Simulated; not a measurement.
```yaml
crystal:
  periodic: [false, false, false]
  atoms:
    - {symbol: C, position_ang: [-0.253077, -0.788940, 1.668209]}
    - {symbol: N, position_ang: [0.718064, -0.513368, -0.728841]}
    - {symbol: C, position_ang: [0.418064, -0.813368, -0.728841]}
    - {symbol: C, position_ang: [0.493592, 0.102346, -1.748077]}
    - {symbol: C, position_ang: [0.006345, 1.329874, -1.241481]}
    - {symbol: C, position_ang: [-0.347297, 1.114652, 0.066835]}
    - {symbol: H, position_ang: [0.652475, -0.680213, 2.272221]}
    - {symbol: H, position_ang: [-0.476491, -1.850688, 1.560349]}
    - {symbol: H, position_ang: [-1.083217, -0.316220, 2.193793]}
    - {symbol: H, position_ang: [0.687044, -1.857479, -0.695540]}
    - {symbol: H, position_ang: [0.847602, -0.093719, -2.747971]}
    - {symbol: H, position_ang: [-0.087585, 2.262280, -1.775659]}
    - {symbol: H, position_ang: [-0.758199, 1.783226, 0.806966]}
basis:
  gaussian: {orbitals: "6-31++G**", nuclear_model: gaussian}
total_charge: 1
magnetization: {spin_polarized: true, initial_magnetization: 1}
hamiltonian: {xc: {name: BHLYP}}
accuracy: high
output: {forces: true}
```

```sh
$ dft run in.yaml --threads 4 --pin off --events-out ev --progress --plain --max-ram 10444MiB
```

It prints (some lines left out):

```
Functional definition: BHLYP
  name "BHLYP"
  cite "Becke, J. Chem. Phys. 98, 1372 (1993) doi:10.1063/1.464304"
  cite "Becke, Phys. Rev. A 38, 3098 (1988) doi:10.1103/PhysRevA.38.3098"
  cite "Lee, Yang & Parr, Phys. Rev. B 37, 785 (1988) doi:10.1103/PhysRevB.37.785"
  parameter a = 0.5
  exchange = (1 - a)*b88_x + a*exact_x
  correlation = lyp_c
3350 factors; integrals over basis functions are off by at most 3.5e-9 eV
mean field evaluation 1: about -6487.7356 eV, gradient 9.4e1 eV
mean field evaluation 2: about -6474.2322 eV, gradient 1.0e2 eV
mean field evaluation 4: about -6520.9303 eV, gradient 1.2e1 eV
mean field evaluation 8: about -6521.8771 eV, gradient 6.8e-1 eV
mean field evaluation 16: about -6522.2561 eV, gradient 1.4e0 eV
mean field evaluation 64: about -6521.5827 eV, gradient 7.0e-1 eV
mean field evaluation 96: about -6521.5793 eV, gradient 4.0e0 eV
mean field -6522.43708516 eV, -239.6951418130 hartree, gradient 3.0e-8 eV, S^2 1.411410; 9 other end points of the search recorded, 0 dependent functions left out
the calculation of the forces begins
reference -6522.43711919 eV, -239.6951430637 hartree; 22, 21 occupied and 134, 135 virtual orbitals, 3350 factors
Total energy: -6522.43711919 eV, -239.6951430637 hartree
Atom 0 at    -0.253077    -0.788940     1.668209 Å, force    -0.775103     0.530890     2.109719 eV/Å
Atom 1 at     0.718064    -0.513368    -0.728841 Å, force   935.200396   936.275105    -3.009508 eV/Å
Atom 2 at     0.418064    -0.813368    -0.728841 Å, force  -933.004499  -941.107716    10.438682 eV/Å
Atom 3 at     0.493592     0.102346    -1.748077 Å, force     1.193317    11.209273   -12.617547 eV/Å
Atom 4 at     0.006345     1.329874    -1.241481 Å, force    -2.701785    -0.216184     4.334417 eV/Å
Atom 5 at    -0.347297     1.114652     0.066835 Å, force    -0.604193     2.453176     0.285509 eV/Å
Atom 6 at     0.652475    -0.680213     2.272221 Å, force     0.148506     0.517072    -0.841511 eV/Å
Atom 7 at    -0.476491    -1.850688     1.560349 Å, force     0.042813     0.295719    -1.205923 eV/Å
Atom 8 at    -1.083217    -0.316220     2.193793 Å, force     0.226959     0.132799    -0.518055 eV/Å
Atom 9 at     0.687044    -1.857479    -0.695540 Å, force    -0.761669    -8.410340     0.566968 eV/Å
Atom 10 at     0.847602    -0.093719    -2.747971 Å, force     0.871278    -1.331700     0.928205 eV/Å
Atom 11 at    -0.087585     2.262280    -1.775659 Å, force     0.037157    -0.274813    -0.121130 eV/Å
Atom 12 at    -0.758199     1.783226     0.806966 Å, force     0.126823    -0.073280    -0.349825 eV/Å
Dipole moment:     0.316181     0.076696    -0.370819 e Å
```

In this input one atom was put on top of another. The calculation finished and met its thresholds. The result belongs to that input, not to the molecule as meant.
